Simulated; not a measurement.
Sb$_{2}$Pt:
```
CELL_PARAMETERS angstrom
      6.50306     0.00000     0.00000
      0.00000     6.50306     0.00000
      0.00000     0.00000     6.50306
ATOMIC_POSITIONS crystal
  Pt 0.00000 0.00000 0.00000
  Pt 0.50000 0.00000 0.50000
  Pt 0.50000 0.50000 0.00000
  Pt 0.00000 0.50000 0.50000
  Sb 0.37549 0.37549 0.37549
  Sb 0.12451 0.62451 0.87549
  Sb 0.87549 0.12451 0.62451
  Sb 0.62451 0.87549 0.12451
  Sb 0.62451 0.62451 0.62451
  Sb 0.87549 0.37549 0.12451
  Sb 0.12451 0.87549 0.37549
  Sb 0.37549 0.12451 0.87549
```

Relaxed with r²SCAN. Special points in fractions of this cell's reciprocal vectors: Γ (0.000, 0.000, 0.000); X (0.000, 0.500, 0.000); M (0.500, 0.500, 0.000); R (0.500, 0.500, 0.500); X1 (0.500, 0.000, 0.000).

### Question
List the band energies nearest the Fermi level at these points for r²SCAN in a plane-wave PAW code.

### Answer
In eV from the Fermi level; about four levels below and three above (degenerate sets whole), none deeper than 8.9 eV; points with the same levels are listed once.

| k | below | above |
|---|---|---|
| Γ | -1.95 -0.55 -0.55 -0.55 | 0.03 0.03 0.03 |
| X | -1.51 -1.51 -0.74 -0.74 | 0.87 0.87 1.62 1.62 |
| M | -0.78 -0.78 -0.78 -0.78 | 1.84 1.84 1.84 1.84 |
| R | 0.00 0.00 0.00 0.00 | 2.71 2.71 2.71 2.71 |

Space group Pa-3. The r²SCAN relaxation kept the symmetry of its start. No spin polarisation was allowed. The measured gap is 0.11 eV (0 K or low temperature; as given in Y. Saeed, N. Singh, D. Parker et al., Journal of Applied Physics (2013), arXiv:1402.4256). Here the 7×7×7 mesh, which leaves out R, gives 0.10 eV, while the highest filled level at R lies only about 0.03 eV below the lowest empty one at Γ. These few points don't settle whether bands overlap elsewhere. The Fermi level is unsure by some 0.05 eV on such meshes. Scalar-relativistic: spin–orbit coupling is off unless named, which matters more the heavier the elements.

Potentials: the later of the program's two PAW sets.
